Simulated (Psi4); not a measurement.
# C2H3N (acetonitrile), step by step, part 2 of 2

Psi4 1.11. Earlier steps stand in the parts before.

## Step 4: Summary of results

The summary covers parts 1 to 2.

```
                                                                             quantity             value
                                  run 1, BLYP-D3(BJ)/6-31G**: total energy at the end     -132.71434 Eh
                                            run 1, BLYP-D3(BJ)/6-31G**: dipole moment            3.74 D
                                              run 1, BLYP-D3(BJ)/6-31G**: HOMO energy          -7.50 eV
                                              run 1, BLYP-D3(BJ)/6-31G**: LUMO energy           0.16 eV
                                            run 1, BLYP-D3(BJ)/6-31G**: HOMO–LUMO gap           7.65 eV
                                        run 1, BLYP-D3(BJ)/6-31G**: dispersion energy     -15.39 kJ/mol
                               run 2, BLYP-D3(BJ)/6-31G**: lowest harmonic wavenumber          370 cm⁻¹
                              run 2, BLYP-D3(BJ)/6-31G**: highest harmonic wavenumber         3053 cm⁻¹
                                        run 2, BLYP-D3(BJ)/6-31G**: zero-point energy      115.8 kJ/mol
run 2, BLYP-D3(BJ)/6-31G**: ideal-gas entropy at 298.15 K (symmetry number 3 as used)  58.1 cal/(mol K)
```

What this shows: The optimisation (run 1, BLYP-D3(BJ)/6-31G**) took 3 steps and changed the energy by -0.044 eV. All 12 modes (run 2, BLYP-D3(BJ)/6-31G**) are real, so the shape is a minimum at this level. The measured dipole moment is 3.92 D (NIST CCCBDB); the computed value is 0.18 D (5 %) too low.

Cost: of two timed runs behind this (inputs of 6 atoms), the shorter took 16 s of wall time and the longer 2.3 min, on one thread of Intel Xeon Platinum 8259CL (Skylake/Cascade Lake). The hosts were shared with other jobs, which can slow a run.
